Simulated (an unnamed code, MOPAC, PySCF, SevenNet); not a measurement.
# Ladder of methods for the lattice parameter a of zinc-blende AlAs

Reference value: 5.649 Å (measured, static lattice: zero-point anharmonic expansion removed; as tabulated in Mejia-Rodriguez and Trickey (2018), arXiv:1807.09216).

### Question
What do PM7 semi-empirical Hartree-Fock (MOPAC), SevenNet-0, LDA, PBE, PBEsol, PBE-D4, rVV10, B3LYP (VWN-RPA form), HSE06, Hartree–Fock, MP2, CCSD(T) give, and how far is each from the reference?

### Answer

```json
[
 {"level (code)": "PM7 semi-empirical Hartree-Fock (MOPAC)", "value (Å)": "5.643", "error (%)": "-0.11"},
 {"level (code)": "SevenNet-0", "value (Å)": "5.728", "error (%)": "+1.40"},
 {"level (code)": "LDA (unnamed code)", "value (Å)": "5.629", "error (%)": "-0.35"},
 {"level (code)": "PBE (unnamed code)", "value (Å)": "5.728", "error (%)": "+1.40"},
 {"level (code)": "PBEsol (unnamed code)", "value (Å)": "5.675", "error (%)": "+0.46"},
 {"level (code)": "PBE-D4 (unnamed code)", "value (Å)": "5.664", "error (%)": "+0.27"},
 {"level (code)": "rVV10 (unnamed code)", "value (Å)": "5.751", "error (%)": "+1.81"},
 {"level (code)": "B3LYP (VWN-RPA form) (unnamed code)", "value (Å)": "5.735", "error (%)": "+1.52"},
 {"level (code)": "HSE06 (unnamed code)", "value (Å)": "5.682", "error (%)": "+0.58"},
 {"level (code)": "Hartree–Fock (unnamed code)", "value (Å)": "5.745", "error (%)": "+1.70"},
 {"level (code)": "MP2 (PySCF)", "value (Å)": "5.620 ± 0.02", "error (%)": "-0.51"},
 {"level (code)": "CCSD(T) (PySCF)", "value (Å)": "5.651 ± 0.02", "error (%)": "+0.04"}
]
```

Once the reference is moved by up to 0.10 % (a margin picked here for doubts on the reference and the settings) and values within 0.10 % count as equal, the nearest can be CCSD(T) (+0.04 %) or PM7 semi-empirical Hartree-Fock (MOPAC) (-0.11 %). This leaves out the computed values' own uncertainty: the bar of ± 0.02 Å on CCSD(T) is wider than the gap between these two, and PM7's value still depends on the supercell, so the order of the closest levels is not settled. Of all the levels rVV10 (+1.81 %) misses by most. Within 2 %: PM7 semi-empirical Hartree-Fock (MOPAC), SevenNet-0, LDA, PBE, PBEsol, PBE-D4, rVV10, B3LYP (VWN-RPA form), HSE06, Hartree–Fock, MP2, CCSD(T).

A ± on a computed value is a rough bar: the spread of its extrapolation, a floor set from checks against published values, or a statistical error. PM7 semi-empirical Hartree-Fock (MOPAC): the method was fitted mainly to molecules. PM7 semi-empirical Hartree-Fock (MOPAC): the run uses a supercell of 54 atoms at the zone centre in place of a k mesh. At the same lattice parameter a 32-atom supercell gives a pressure about 1.4 GPa higher, so the lattice parameter is not converged to 0.1 % and the small miss may be partly luck. Cutoffs and k meshes differ between the levels. The unnamed code's density-functional and Hartree–Fock values are scalar-relativistic unless marked +SOC, with PAW data made under PBE.

Machine-learned potentials (SevenNet-0) are trained on DFT data: a solid inside that data is no test of them.

Differences are worked out from the printed values.

The unnamed code is a first-principles code.
